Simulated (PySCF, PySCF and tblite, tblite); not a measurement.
# C₃H₉N: conformers and averaged spectra, part 2 of 3

PySCF and tblite. Atoms count from 0. The steps go on from the part before.

## 9. Couplings, conformer 1: B3LYP/pcJ-1

What the job is given:

```
{"job": {"xc": "B3LYP", "basis": "pcJ-1", "kind": "j"}, "charge": 0, "multiplicity": 1}
C      1.387648    -0.300091     0.076996
C     -0.037763    -0.127043    -0.426158
C     -0.676594     1.143997     0.132948
N     -0.790386    -1.340898    -0.146357
H      1.401363    -0.395208     1.176426
H      2.016822     0.562460    -0.188873
H      1.835187    -1.210746    -0.345799
H      0.004936    -0.028907    -1.526357
H     -0.726360     1.099116     1.234223
H     -1.704020     1.269535    -0.244738
H     -0.106426     2.046323    -0.140422
H     -0.861682    -1.471744     0.863225
H     -1.747113    -1.246306    -0.482843
```

Log:

```text
coarse grid: 9904 points
cycle   1  E = -174.4163447788  dE =  1.104e-01  |g| = 4.962e-01  |ddm| = 2.504e+00
cycle   2  E = -174.3826325152  dE =  3.371e-02  |g| = 6.321e-01  |ddm| = 9.478e-01
cycle   3  E = -174.4764394015  dE = -9.381e-02  |g| = 4.961e-02  |ddm| = 5.395e-01
cycle   4  E = -174.4767469801  dE = -3.076e-04  |g| = 2.946e-02  |ddm| = 5.339e-02
cycle   5  E = -174.4769294352  dE = -1.825e-04  |g| = 5.133e-03  |ddm| = 2.294e-02
cycle   6  E = -174.4769346858  dE = -5.251e-06  |g| = 1.263e-03  |ddm| = 4.924e-03
final grid: 92968 points
cycle   7  E = -174.5080968052  dE = -7.154e-05  |g| = 6.761e-03  |ddm| = 1.926e-02
cycle   8  E = -174.5080892692  dE =  7.536e-06  |g| = 8.738e-03  |ddm| = 1.237e-02
cycle   9  E = -174.5081083169  dE = -1.905e-05  |g| = 2.736e-04  |ddm| = 6.953e-03
cycle  10  E = -174.5081083211  dE = -4.181e-09  |g| = 2.160e-04  |ddm| = 3.412e-04
cycle  11  E = -174.5081083311  dE = -1.001e-08  |g| = 3.462e-05  |ddm| = 1.608e-04
cycle  12  E = -174.5081083313  dE = -2.242e-10  |g| = 1.153e-05  |ddm| = 3.408e-05
converged SCF energy = -174.5081083313

Indirect spin-spin couplings (Hz)
  i      j    bonds     total        FC       PSO       DSO        SD
  0 C    1 C    1     39.316    39.764    -0.656     0.209         -
  0 C    2 C    2      2.603     2.829    -0.219    -0.007         -
  0 C    3 N    2     -4.326    -4.494     0.133     0.002     0.032
  0 C    4 H    1    128.494   126.598     1.234     0.662         -
  0 C    5 H    1    131.381   129.541     1.215     0.625         -
  0 C    6 H    1    136.543   134.872     1.043     0.628         -
  0 C    7 H    2     -3.811    -3.744     0.078    -0.146         -
  0 C    8 H    3      3.537     3.560     0.003    -0.026         -
  0 C    9 H    3     10.304    10.353     0.421    -0.471         -
  0 C   10 H    3      1.207     1.229     0.005    -0.028         -
  0 C   11 H    3      1.871     1.887     0.026    -0.041         -
  0 C   12 H    3     12.248    12.305     0.569    -0.626         -
  1 C    2 C    1     34.884    35.319    -0.643     0.208         -
  1 C    3 N    1     -3.761    -3.147     0.203    -0.083    -0.735
  1 C    4 H    2     -4.881    -4.902     0.121    -0.100         -
  1 C    5 H    2     -1.280    -1.270     0.106    -0.116         -
  1 C    6 H    2     -4.322    -4.304     0.095    -0.113         -
  1 C    7 H    1    137.823   136.419     0.343     1.061         -
  1 C    8 H    2     -4.583    -4.616     0.127    -0.094         -
  1 C    9 H    2     -3.525    -3.498     0.087    -0.114         -
  1 C   10 H    2     -1.689    -1.704     0.132    -0.117         -
  1 C   11 H    2     -2.983    -3.078     0.390    -0.294         -
  1 C   12 H    2     -2.099    -2.092     0.319    -0.326         -
  2 C    3 N    2      1.895     1.409     0.417     0.013     0.056
  2 C    4 H    3      3.889     3.929    -0.014    -0.026         -
  2 C    5 H    3      1.101     1.128    -0.009    -0.019         -
  2 C    6 H    3     10.816    10.866     0.423    -0.473         -
  2 C    7 H    2      0.382     0.493     0.039    -0.149         -
  2 C    8 H    1    130.144   128.303     1.190     0.650         -
  2 C    9 H    1    131.982   130.142     1.215     0.625         -
  2 C   10 H    1    129.184   127.366     1.202     0.616         -
  2 C   11 H    3      2.023     2.069     0.017    -0.063         -
  2 C   12 H    3      1.281     1.301     0.021    -0.040         -
  3 N    4 H    3     -1.830    -1.803    -0.073     0.022     0.024
  3 N    5 H    3     -8.814    -8.858    -0.151     0.201    -0.007
  3 N    6 H    3     -1.445    -1.494     0.050    -0.016     0.015
  3 N    7 H    2     -4.022    -3.975    -0.119     0.065     0.007
  3 N    8 H    3     -0.656    -0.723    -0.005     0.047     0.024
  3 N    9 H    3     -0.202    -0.263    -0.005     0.039     0.026
  3 N   10 H    3     -0.995    -1.092    -0.093     0.207    -0.017
  3 N   11 H    1    -62.790   -59.360    -2.967    -0.267    -0.196
  3 N   12 H    1    -63.666   -60.274    -2.942    -0.253    -0.197
  4 H    5 H    2    -14.080   -14.195     2.519    -2.405         -
  4 H    6 H    2    -13.533   -13.638     2.531    -2.426         -
  4 H    7 H    3     14.034    14.161     2.720    -2.848         -
  4 H    8 H    4     -0.282    -0.308    -1.115     1.141         -
  4 H    9 H    4     -0.361    -0.263     1.518    -1.616         -
  4 H   10 H    4     -0.359    -0.245     0.539    -0.653         -
  4 H   12 H    4     -0.359    -0.236     1.992    -2.115         -
  5 H    6 H    2    -13.185   -13.270     2.699    -2.614         -
  5 H    7 H    3      3.678     3.775     0.284    -0.381         -
  5 H    8 H    4     -0.336    -0.227     0.514    -0.623         -
  5 H    9 H    4      0.278     0.375     1.481    -1.577         -
  5 H   10 H    4      0.291     0.285    -1.090     1.096         -
  5 H   11 H    4     -0.521    -0.414     1.724    -1.831         -
  5 H   12 H    4      4.119     4.223     2.091    -2.195         -
  6 H    7 H    3      3.817     3.912     0.285    -0.380         -
  6 H    8 H    4     -0.320    -0.234     1.544    -1.630         -
  6 H    9 H    4      3.720     3.799     1.766    -1.845         -
  6 H   10 H    4      0.263     0.354     1.495    -1.586         -
  6 H   11 H    4     -0.349    -0.215     0.579    -0.712         -
  7 H    8 H    3     13.530    13.660     2.697    -2.827         -
  7 H    9 H    3      3.998     4.093     0.328    -0.423         -
  7 H   10 H    3      2.481     2.572     0.289    -0.381         -
  7 H   11 H    3     16.826    16.954     3.547    -3.675         -
  7 H   12 H    3      2.618     2.745     0.517    -0.644         -
  8 H    9 H    2    -13.118   -13.240     2.537    -2.415         -
  8 H   10 H    2    -13.962   -14.069     2.532    -2.425         -
  8 H   11 H    4     -0.246    -0.216    -1.198     1.169         -
  8 H   12 H    4     -0.383    -0.216     0.622    -0.790         -
  9 H   10 H    2    -13.917   -14.025     2.604    -2.496         -
  9 H   11 H    4     -0.438    -0.265     0.616    -0.790         -
  9 H   12 H    4     -0.354    -0.335    -1.328     1.309         -
 10 H   11 H    4     -0.910    -0.776     1.658    -1.792         -
 10 H   12 H    4     -0.698    -0.570     1.582    -1.710         -
 11 H   12 H    2    -10.477   -11.187     4.742    -4.033         -
```

It took 13 s on 1 thread of Arm Neoverse V2, shared host; peak memory 0.81 GiB.

Key values: HOMO -6.50 eV, LUMO 1.05 eV; dipole 1.28 D.

## 10. Couplings, conformer 2: B3LYP/pcJ-1

What the job is given:

```
{"job": {"xc": "B3LYP", "basis": "pcJ-1", "kind": "j"}, "charge": 0, "multiplicity": 1}
C     -0.969164    -0.905430    -0.424209
C     -0.072866     0.299731    -0.183941
C      1.386230    -0.109176    -0.052217
N     -0.490505     0.962544     1.041940
H     -0.670012    -1.451882    -1.330858
H     -2.020916    -0.601502    -0.549732
H     -0.917519    -1.591502     0.435577
H     -0.154139     0.958623    -1.077968
H      2.035057     0.769672     0.093201
H      1.736514    -0.636371    -0.952053
H      1.515672    -0.770733     0.818587
H     -1.454878     1.280199     0.961294
H      0.072138     1.796314     1.202651
```

Log:

```text
coarse grid: 9904 points
cycle   1  E = -174.4154267059  dE =  1.197e-01  |g| = 5.016e-01  |ddm| = 2.514e+00
cycle   2  E = -174.3749864819  dE =  4.044e-02  |g| = 6.582e-01  |ddm| = 9.485e-01
cycle   3  E = -174.4765898306  dE = -1.016e-01  |g| = 4.653e-02  |ddm| = 5.553e-01
cycle   4  E = -174.4768269770  dE = -2.371e-04  |g| = 3.044e-02  |ddm| = 5.309e-02
cycle   5  E = -174.4770241299  dE = -1.972e-04  |g| = 3.873e-03  |ddm| = 2.414e-02
cycle   6  E = -174.4770268390  dE = -2.709e-06  |g| = 1.247e-03  |ddm| = 3.472e-03
final grid: 92968 points
cycle   7  E = -174.5082741597  dE = -7.206e-05  |g| = 6.764e-03  |ddm| = 1.983e-02
cycle   8  E = -174.5082661759  dE =  7.984e-06  |g| = 8.846e-03  |ddm| = 1.207e-02
cycle   9  E = -174.5082856065  dE = -1.943e-05  |g| = 3.167e-04  |ddm| = 6.953e-03
cycle  10  E = -174.5082856114  dE = -4.900e-09  |g| = 2.649e-04  |ddm| = 4.372e-04
cycle  11  E = -174.5082856261  dE = -1.469e-08  |g| = 4.124e-05  |ddm| = 2.140e-04
cycle  12  E = -174.5082856264  dE = -3.132e-10  |g| = 1.141e-05  |ddm| = 3.971e-05
converged SCF energy = -174.5082856264

Indirect spin-spin couplings (Hz)
  i      j    bonds     total        FC       PSO       DSO        SD
  0 C    1 C    1     39.622    40.040    -0.628     0.209         -
  0 C    2 C    2     -0.734    -0.531    -0.196    -0.007         -
  0 C    3 N    2     -5.427    -5.608     0.145     0.002     0.034
  0 C    4 H    1    131.450   129.620     1.203     0.628         -
  0 C    5 H    1    130.156   128.268     1.252     0.636         -
  0 C    6 H    1    134.011   132.315     1.039     0.657         -
  0 C    7 H    2     -0.058     0.042     0.042    -0.141         -
  0 C    8 H    3     11.472    11.521     0.425    -0.474         -
  0 C    9 H    3      2.269     2.293    -0.005    -0.020         -
  0 C   10 H    3      3.529     3.565    -0.009    -0.027         -
  0 C   11 H    3      1.113     1.116     0.025    -0.028         -
  0 C   12 H    3     12.418    12.477     0.569    -0.628         -
  1 C    2 C    1     39.601    40.019    -0.627     0.209         -
  1 C    3 N    1     -4.613    -3.950     0.152    -0.084    -0.731
  1 C    4 H    2     -1.364    -1.357     0.105    -0.112         -
  1 C    5 H    2     -3.808    -3.776     0.089    -0.121         -
  1 C    6 H    2     -5.225    -5.265     0.135    -0.095         -
  1 C    7 H    1    132.694   131.220     0.406     1.068         -
  1 C    8 H    2     -3.811    -3.780     0.089    -0.121         -
  1 C    9 H    2     -1.364    -1.357     0.105    -0.112         -
  1 C   10 H    2     -5.227    -5.267     0.135    -0.095         -
  1 C   11 H    2     -2.116    -2.140     0.350    -0.326         -
  1 C   12 H    2     -2.114    -2.138     0.350    -0.326         -
  2 C    3 N    2     -5.416    -5.597     0.145     0.002     0.034
  2 C    4 H    3      2.287     2.311    -0.005    -0.019         -
  2 C    5 H    3     11.476    11.525     0.425    -0.474         -
  2 C    6 H    3      3.511     3.547    -0.009    -0.027         -
  2 C    7 H    2     -0.074     0.026     0.042    -0.141         -
  2 C    8 H    1    130.167   128.280     1.252     0.636         -
  2 C    9 H    1    131.455   129.625     1.202     0.628         -
  2 C   10 H    1    134.026   132.330     1.039     0.657         -
  2 C   11 H    3     12.415    12.474     0.569    -0.628         -
  2 C   12 H    3      1.114     1.117     0.025    -0.028         -
  3 N    4 H    3     -7.828    -7.883    -0.139     0.202    -0.008
  3 N    5 H    3     -1.471    -1.432    -0.080     0.017     0.024
  3 N    6 H    3     -1.322    -1.374     0.048    -0.011     0.016
  3 N    7 H    2      0.695     0.649    -0.118     0.127     0.038
  3 N    8 H    3     -1.485    -1.446    -0.080     0.017     0.024
  3 N    9 H    3     -7.824    -7.880    -0.139     0.202    -0.008
  3 N   10 H    3     -1.311    -1.364     0.048    -0.011     0.016
  3 N   11 H    1    -64.002   -60.607    -2.939    -0.258    -0.198
  3 N   12 H    1    -63.996   -60.601    -2.939    -0.258    -0.198
  4 H    5 H    2    -14.054   -14.168     2.597    -2.483         -
  4 H    6 H    2    -13.208   -13.297     2.612    -2.523         -
  4 H    7 H    3      2.174     2.263     0.250    -0.339         -
  4 H    8 H    4      0.205     0.300     1.479    -1.574         -
  4 H   10 H    4     -0.382    -0.267     0.539    -0.654         -
  4 H   11 H    4     -0.364    -0.250     1.668    -1.782         -
  4 H   12 H    4      4.081     4.188     2.101    -2.208         -
  5 H    6 H    2    -13.492   -13.600     2.524    -2.416         -
  5 H    7 H    3      4.415     4.526     0.280    -0.392         -
  5 H    8 H    4      3.686     3.767     1.766    -1.847         -
  5 H    9 H    4      0.197     0.293     1.477    -1.573         -
  5 H   10 H    4     -0.388    -0.295     1.546    -1.640         -
  5 H   11 H    4     -0.213    -0.238    -1.356     1.380         -
  6 H    7 H    3     13.406    13.520     2.725    -2.839         -
  6 H    8 H    4     -0.392    -0.298     1.545    -1.638         -
  6 H    9 H    4     -0.382    -0.267     0.546    -0.661         -
  6 H   10 H    4     -0.252    -0.282    -1.129     1.159         -
  6 H   11 H    4     -0.316    -0.189     0.575    -0.702         -
  6 H   12 H    4     -0.326    -0.200     2.003    -2.128         -
  7 H    8 H    3      4.393     4.504     0.283    -0.394         -
  7 H    9 H    3      2.193     2.282     0.245    -0.334         -
  7 H   10 H    3     13.410    13.524     2.725    -2.839         -
  7 H   11 H    3      2.498     2.687     0.560    -0.749         -
  7 H   12 H    3      2.496     2.685     0.560    -0.749         -
  8 H    9 H    2    -14.056   -14.170     2.596    -2.482         -
  8 H   10 H    2    -13.493   -13.601     2.523    -2.415         -
  8 H   12 H    4     -0.214    -0.239    -1.359     1.384         -
  9 H   10 H    2    -13.194   -13.282     2.612    -2.523         -
  9 H   11 H    4      4.077     4.183     2.101    -2.207         -
  9 H   12 H    4     -0.365    -0.251     1.666    -1.780         -
 10 H   11 H    4     -0.330    -0.205     2.003    -2.128         -
 10 H   12 H    4     -0.317    -0.189     0.578    -0.705         -
 11 H   12 H    2    -10.264   -10.957     4.861    -4.168         -
```

It took 13 s on 1 thread of Arm Neoverse V2, shared host; peak memory 0.81 GiB.

Key values: HOMO -6.50 eV, LUMO 1.02 eV; dipole 1.35 D.

## 11. Averages: properties at mPW1PW91/pcSseg-2

What the job is given:

```
{"job": {"study": "conf", "smiles": "CC(C)N", "search": {"seed": 3854, "n_embed": 90, "ff_keep": 14, "window": 3.0, "nmax": 8, "temps": [250, 273.15, 298.15, 323.15, 373.15], "t_ref": 298.15, "order": 0.002, "geom": true}, "level": {"nmr": {"xc": "mPW1PW91", "basis": "pcSseg-2"}, "sp": {"xc": "CAM-B3LYP", "basis": "def2-TZVP"}, "j": {"xc": "B3LYP", "basis": "pcJ-1", "top": 4}}, "kind": "conf"}, "charge": 0, "multiplicity": 1}
C     -0.969164    -0.905430    -0.424209
C     -0.072866     0.299731    -0.183941
C      1.386230    -0.109176    -0.052217
N     -0.490505     0.962544     1.041940
H     -0.670012    -1.451882    -1.330858
H     -2.020916    -0.601502    -0.549732
H     -0.917519    -1.591502     0.435577
H     -0.154139     0.958623    -1.077968
H      2.035057     0.769672     0.093201
H      1.736514    -0.636371    -0.952053
H      1.515672    -0.770733     0.818587
H     -1.454878     1.280199     0.961294
H      0.072138     1.796314     1.202651
```

Log:

```text
conformer  sym    E(xTB)   E(DFT)   G(298.15 K)  weight  dipole/D
    1     C1      0.000    0.357    0.120   0.4496    1.290
    2     Cs      1.011    0.000    0.000   0.5504    1.327

mean shielding (ppm) by class
class atoms           250 K   273.15 K   298.15 K   323.15 K   373.15 K
  0 C  0,2           155.38    155.333    155.291    155.254    155.196
  1 C  1            136.129    136.105    136.083    136.065    136.035
  2 N  3            202.441    202.389    202.342    202.302    202.238
  3 H  4,5,6         30.338     30.337     30.336     30.335     30.333
  4 H  7             28.214     28.222      28.23     28.236     28.247
  5 H  11,12         30.833     30.839     30.844     30.848     30.856
```

Run time: 81 s. Hardware: 1 thread of Arm Neoverse V2, shared host. This counts the runs that the step sums up.

The search (ETKDG and KDG, MMFF94s, GFN2-xTB) embedded 90 structures, kept 2 distinct ones after the force field and 2 after xTB; 2 were carried on (window 3.0 kcal/mol at the search's own energies). Energies: CAM-B3LYP/def2-TZVP with D3(BJ).

Conformer by conformer (298 K):

```
no.  group  mirror pair  ΔE xTB  ΔE DFT    ΔG  weight (%)  μ (D)  C0–C1–N3–H11 (°)     A, B, C (GHz)
  1     C1          yes    0.00    0.36  0.12        45.0   1.29                64  8.24, 7.97, 4.68
  2     Cs           no    1.01    0.00  0.00        55.0   1.33               -60  8.42, 8.00, 4.69
```

Energies in kcal/mol. ΔG holds xTB vibrations and rotation, symmetry numbers and mirror pairs.

Weights (%) by temperature:

```
no.  250 K  273 K  298 K  323 K  373 K
  2   58.7   56.8   55.0   53.5   51.1
  1   41.3   43.2   45.0   46.5   48.9
```

Other ways of weighting, at the same temperature:

```
                      scheme    2   1  mean μ (D)
             DFT free energy   55  45        1.31
DFT energy, symmetry counted   48  52        1.31
            DFT energy alone   65  35        1.31
xTB energy, symmetry counted    8  92        1.29
             xTB free energy   11  89        1.29
       lowest conformer only  100   0        1.33
               equal weights   50  50        1.31
```

Shifts against references run at the same level (¹³C TMS 183.5, ¹⁵N NH3 260.5, ¹H TMS 31.29 ppm of shielding), by class of atoms, at 298 K:

```
                atoms                        environment  no. 2  no. 1  average  measured
                   C1                 sp3 CH bonded to N   46.9   48.1     47.4      43.0
               C0, C2                      methyl carbon   27.1   29.6     28.2      26.5
                   H7  hydrogen on an sp3 CH bonded to N   3.26   2.83     3.06      3.07
H4, H5, H6 and 3 more        hydrogen on a methyl carbon   0.93   1.00     0.96      1.03
             H11, H12      hydrogen on an amine nitrogen   0.58   0.29     0.45         –
                   N3                     amine nitrogen   56.9   59.6     58.1         –
```

Measured: solution, not stated per compound (mostly CDCl3 or CCl4); Pretsch, Buehlmann, Badertscher, Structure Determination of Organic Compounds, 4th ed. (2009).

Couplings (Hz, B3LYP/pcJ-1; one pair named for each class, the eight largest averages at most for each number of bonds), from conformers that hold 100 % of the weight:

```
   pair  bonds  no. 2  no. 1  average
  C1–H7      1  132.7  137.8    135.0
  C0–H4      1  131.9  131.3    131.6
 N3–H11      1  -64.0  -63.2    -63.6
  C0–C1      1   39.6   37.1     38.5
  C1–N3      1   -4.6   -3.8     -4.2
  H4–H5      2  -13.6  -13.6    -13.6
H11–H12      2  -10.3  -10.5    -10.4
  C0–N3      2   -5.4   -1.2     -3.5
  C1–H4      2   -3.5   -3.4     -3.4
 C1–H11      2   -2.1   -2.5     -2.3
  N3–H7      2    0.7   -4.0     -1.4
  C0–H7      2   -0.1   -1.7     -0.8
  H4–H7      3    6.7    6.9      6.8
 H7–H11      3    2.5    9.7      5.8
 C0–H11      3    6.8    4.4      5.7
  C0–H8      3    5.8    5.1      5.5
  N3–H4      3   -3.5   -2.3     -3.0
```

Effective distances for nuclear Overhauser effects, ⟨r⁻⁶⟩^(−1/6) as a mean over all pairs of two classes, so longer than the nearest pair where a class holds remote atoms (Å): H7···H11 2.49; H4···H7 2.60; H4···H11 3.03.

## 12. Shieldings, conformer 1: B3LYP/pcSseg-1

What the job is given:

```
{"job": {"xc": "B3LYP", "basis": "pcSseg-1", "kind": "nmr", "pop": false}, "charge": 0, "multiplicity": 1}
C      1.387648    -0.300091     0.076996
C     -0.037763    -0.127043    -0.426158
C     -0.676594     1.143997     0.132948
N     -0.790386    -1.340898    -0.146357
H      1.401363    -0.395208     1.176426
H      2.016822     0.562460    -0.188873
H      1.835187    -1.210746    -0.345799
H      0.004936    -0.028907    -1.526357
H     -0.726360     1.099116     1.234223
H     -1.704020     1.269535    -0.244738
H     -0.106426     2.046323    -0.140422
H     -0.861682    -1.471744     0.863225
H     -1.747113    -1.246306    -0.482843
```

Log:

```text
coarse grid: 9904 points
cycle   1  E = -174.3858676063  dE =  1.408e-01  |g| = 4.845e-01  |ddm| = 2.874e+00
cycle   2  E = -174.3538021329  dE =  3.207e-02  |g| = 6.154e-01  |ddm| = 9.628e-01
cycle   3  E = -174.4443358971  dE = -9.053e-02  |g| = 4.765e-02  |ddm| = 5.555e-01
cycle   4  E = -174.4447033175  dE = -3.674e-04  |g| = 2.229e-02  |ddm| = 5.026e-02
cycle   5  E = -174.4448103679  dE = -1.071e-04  |g| = 4.427e-03  |ddm| = 1.902e-02
cycle   6  E = -174.4448144177  dE = -4.050e-06  |g| = 1.178e-03  |ddm| = 4.543e-03
final grid: 92968 points
cycle   7  E = -174.4750848676  dE = -2.375e-05  |g| = 6.756e-03  |ddm| = 1.997e-02
cycle   8  E = -174.4750772454  dE =  7.622e-06  |g| = 8.731e-03  |ddm| = 1.305e-02
cycle   9  E = -174.4750965084  dE = -1.926e-05  |g| = 2.691e-04  |ddm| = 7.412e-03
cycle  10  E = -174.4750965193  dE = -1.088e-08  |g| = 1.451e-04  |ddm| = 3.193e-04
cycle  11  E = -174.4750965239  dE = -4.634e-09  |g| = 2.851e-05  |ddm| = 1.200e-04
cycle  12  E = -174.4750965241  dE = -1.503e-10  |g| = 1.126e-05  |ddm| = 3.016e-05
converged SCF energy = -174.4750965241

GIAO shielding tensors (ppm)
atom      isotropic    diamagn.    paramagn.     s11        s22        s33       span
  0 C      152.541     246.012     -93.471    135.260    141.950    180.412     45.152
  1 C      131.650     242.463    -110.813    115.759    129.090    150.102     34.343
  2 C      146.871     247.738    -100.867    126.944    134.398    179.273     52.330
  3 N      198.688     314.940    -116.252    165.426    194.254    236.385     70.959
  4 H       30.733      30.552       0.181     28.109     29.152     34.938      6.829
  5 H       30.341      29.876       0.465     26.534     28.185     36.303      9.769
  6 H       29.884      29.050       0.835     26.271     27.418     35.965      9.694
  7 H       28.692      30.748      -2.056     25.789     26.953     33.334      7.546
  8 H       30.739      31.081      -0.342     28.398     29.176     34.645      6.247
  9 H       30.322      30.535      -0.213     27.155     28.049     35.763      8.608
 10 H       30.115      30.341      -0.226     26.102     27.914     36.330     10.229
 11 H       31.554      32.566      -1.012     26.339     29.922     38.401     12.062
 12 H       30.933      31.781      -0.848     24.744     28.105     39.949     15.205
```

Wall time 4.7 s (1 thread of Arm Neoverse V2, shared host); peak memory 0.58 GiB.

This run: HOMO -6.52 eV, LUMO 0.99 eV; dipole 1.27 D.

(Part 2 of 3 ends here.)
